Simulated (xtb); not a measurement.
xtb input (GFN2-xTB):

```bash
xtb mol.xyz --gfn 2 --ohess tight --chrg 1 --uhf 1
```
mol.xyz:
```
2

N      0.03199989     0.03272830     0.54615779
N     -0.03365305     0.02915308    -0.55849038
```

Output:

```
-----------------------------------------------------------
     |                   =====================                   |
     |                           x T B                           |
     |                   =====================                   |
     |                         S. Grimme                         |
     |          Mulliken Center for Theoretical Chemistry        |
     |                    University of Bonn                     |
      -----------------------------------------------------------

   xtb is free software: you can redistribute it and/or modify it under
   the terms of the GNU Lesser General Public License as published by
   the Free Software Foundation, either version 3 of the License, or
   (at your option) any later version.

   xtb is distributed in the hope that it will be useful,
   but WITHOUT ANY WARRANTY; without even the implied warranty of
   MERCHANTABILITY or FITNESS FOR A PARTICULAR PURPOSE.  See the
   GNU Lesser General Public License for more details.

   Cite this work as:
   * C. Bannwarth, E. Caldeweyher, S. Ehlert, A. Hansen, P. Pracht,
     J. Seibert, S. Spicher, S. Grimme, WIREs Comput. Mol. Sci., 2020, 11,
     e01493. DOI: 10.1002/wcms.1493

   for GFN2-xTB:
   * C. Bannwarth, S. Ehlert and S. Grimme., J. Chem. Theory Comput., 2019,
     15, 1652-1671. DOI: 10.1021/acs.jctc.8b01176
   for GFN1-xTB:
   * S. Grimme, C. Bannwarth, P. Shushkov, J. Chem. Theory Comput., 2017,
     13, 1989-2009. DOI: 10.1021/acs.jctc.7b00118
   for GFN0-xTB:
   * P. Pracht, E. Caldeweyher, S. Ehlert, S. Grimme, ChemRxiv, 2019, preprint.
     DOI: 10.26434/chemrxiv.8326202.v1
   for GFN-FF:
   * S. Spicher and S. Grimme, Angew. Chem. Int. Ed., 2020, 59, 15665-15673.
     DOI: 10.1002/anie.202004239

   for ALPB and GBSA implicit solvation:
   * S. Ehlert, M. Stahn, S. Spicher, S. Grimme, J. Chem. Theory Comput.,
     2021, 17, 4250-4261. DOI: 10.1021/acs.jctc.1c00471

   for ddCOSMO and CPCM-X implicit solvation:
   * M. Stahn, S. Ehlert, S. Grimme, J. Phys. Chem. A,
     2023, XX, XXXX-XXXX. DOI: 10.1021/acs.jpca.3c04382

   for DFT-D4:
   * E. Caldeweyher, C. Bannwarth and S. Grimme, J. Chem. Phys., 2017,
     147, 034112. DOI: 10.1063/1.4993215
   * E. Caldeweyher, S. Ehlert, A. Hansen, H. Neugebauer, S. Spicher,
     C. Bannwarth and S. Grimme, J. Chem. Phys., 2019, 150, 154122.
     DOI: 10.1063/1.5090222
   * E. Caldeweyher, J.-M. Mewes, S. Ehlert and S. Grimme, Phys. Chem. Chem. Phys.
     2020, 22, 8499-8512. DOI: 10.1039/D0CP00502A

   for sTDA-xTB:
   * S. Grimme and C. Bannwarth, J. Chem. Phys., 2016, 145, 054103.
     DOI: 10.1063/1.4959605

   in the mass-spec context:
   * V. Asgeirsson, C. Bauer and S. Grimme, Chem. Sci., 2017, 8, 4879.
[...]
Topologies differ in total number of bonds
Writing topology from bond orders to xtbtopo.mol

molecular dipole:
                 x           y           z       tot (Debye)
 q only:       -0.002       0.058      -0.012
   full:       -0.002       0.058      -0.012       0.152
molecular quadrupole (traceless):
                xx          xy          yy          xz          yz          zz
 q only:       -0.506       0.000      -0.506       0.091       0.004       1.012
  q+dip:       -1.061       0.000      -1.067       0.190       0.009       2.129
   full:       -0.458       0.000      -0.457       0.082       0.003       0.915

           -------------------------------------------------
          |                Geometry Summary                 |
           -------------------------------------------------

      molecular mass/u    :       28.0134064
   center of mass at/Å    :       -0.0008264       0.0309407      -0.0061663
  moments of inertia/u·Å² :        0.8732175E-17   0.7992764E+01   0.7992764E+01
rotational constants/cm⁻¹ :        0.1930519E+19   0.2109112E+01   0.2109112E+01

 * 1 selected distances

     #   Z          #   Z                                           value/Å
     0   0          0   0                                         0.0000000 (max)
Molecule has the following symmetry elements: (i) (Cinf) (C2) 2*(sigma)
It seems to be the Dinfh point group

 * 0 distinct bonds (by element types)

   Z      Z             #   av. dist./Å        max./Å        min./Å

           -------------------------------------------------
          |               Frequency Printout                |
           -------------------------------------------------
 vibrational frequencies (cm⁻¹)
eigval :        0.00     0.00     0.00     0.00     0.00  2554.53
 reduced masses (amu)
   1: 14.01   2: 14.01   3: 14.01   4: 14.01   5: 14.01   6: 14.01
 IR intensities (km·mol⁻¹)
   1:  0.00   2:  0.00   3: 34.80   4: 34.80   5: 34.80   6:  0.00
 Raman intensities (Ä⁴*amu⁻¹)
   1:  0.00   2:  0.00   3:  0.00   4:  0.00   5:  0.00   6:  0.00
 output can be read by thermo (or use thermo option).
 writing <g98.out> molden fake output.
 recommended (thermochemical) frequency scaling factor: 1.0
           -------------------------------------------------
          |             Thermodynamic Functions             |
           -------------------------------------------------

din symmetry found (for desy threshold:  0.10E+00) used in thermo

          ...................................................
          :                      SETUP                      :
          :.................................................:
          :  # frequencies                           1      :
          :  # imaginary freq.                       0      :
          :  linear?                              true      :
          :  only rotor calc.                    false      :
          :  symmetry                              din      :
          :  rotational number                       2      :
          :  scaling factor                  1.0000000      :
          :  rotor cutoff                   50.0000000 cm⁻¹ :
          :  imag. cutoff                  -20.0000000 cm⁻¹ :
          :.................................................:

    mode    ω/cm⁻¹     T·S(HO)/kcal·mol⁻¹    T·S(FR)/kcal·mol⁻¹   T·S(vib)
   ------------------------------------------------------------------------
   ------------------------------------------------------------------------

   temp. (K)  partition function   enthalpy   heat capacity  entropy
                                   cal/mol     cal/K/mol   cal/K/mol   J/K/mol
 298.15  VIB   1.00                    0.032      0.001      0.000
         ROT   49.1                  592.502      1.987      9.726
         INT   49.1                  592.534      1.989      9.727
         TR   0.143E+27             1481.254      4.968     35.909
         TOT                        2073.7878     6.9567    45.6352   190.9378

       T/K    H(0)-H(T)+PV         H(T)/Eh          T*S/Eh         G(T)/Eh
   ------------------------------------------------------------------------
    298.15    0.330479E-02    0.912444E-02    0.216828E-01   -0.125583E-01
   ------------------------------------------------------------------------

         :::::::::::::::::::::::::::::::::::::::::::::::::::::
         ::                  THERMODYNAMIC                  ::
         :::::::::::::::::::::::::::::::::::::::::::::::::::::
         :: total free energy          -5.116084531444 Eh   ::
         ::.................................................::
         :: total energy               -5.103526201534 Eh   ::
         :: zero point energy           0.005819650985 Eh   ::
         :: G(RRHO) w/o ZPVE           -0.018377980895 Eh   ::
         :: G(RRHO) contrib.           -0.012558329910 Eh   ::
         :::::::::::::::::::::::::::::::::::::::::::::::::::::

optimized geometry written to: xtbopt.xyz

           -------------------------------------------------
          | TOTAL ENERGY               -5.103526201534 Eh   |
          | TOTAL ENTHALPY             -5.094401759267 Eh   |
          | TOTAL FREE ENERGY          -5.116084531444 Eh   |
          | GRADIENT NORM               0.000137797928 Eh/α |
          | HOMO-LUMO GAP               4.896175611416 eV   |
           -------------------------------------------------

------------------------------------------------------------------------
Note: The following floating-point exceptions are signalling: IEEE_DENORMAL
normal termination of xtb
------------------------------------------------------------------------
 total:
 SCF:
 ANC optimizer:
 analytical hessian:
```
